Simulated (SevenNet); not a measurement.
# Cubic ReO3

Calculation: the machine-learned potential SevenNet-l3i5 (trained on PBE and PBE+U data).

Cell (relaxed at this level):

```yaml
crystal:
  lattice:
    - [3.79254, 0.00000, 0.00000]
    - [0.00000, 3.79254, 0.00000]
    - [0.00000, 0.00000, 3.79254]
  atoms:
    - { symbol: Re, position: [0.00000, 0.00000, 0.00000] }
    - { symbol: O, position: [0.50000, 0.00000, 0.00000] }
    - { symbol: O, position: [0.00000, 0.50000, 0.00000] }
    - { symbol: O, position: [0.00000, 0.00000, 0.50000] }
```

| Item | Value |
|---|---|
| lattice parameter a | 3.793 Å |
| equilibrium volume per atom | 13.64 Å³/atom |

Measured, for comparison: lattice constant a 3.750 Å, equilibrium volume per atom 13.18 Å³/atom (12 K, zero-point motion not removed; as tabulated in Božin et al. (2012), arXiv:1206.7116). Computed (rounded) less measured: lattice constant a +1.1 %, equilibrium volume per atom +3.5 %.

A machine-learned potential is trained on density-functional data: it inherits that level's misses and adds fitting errors of its own.
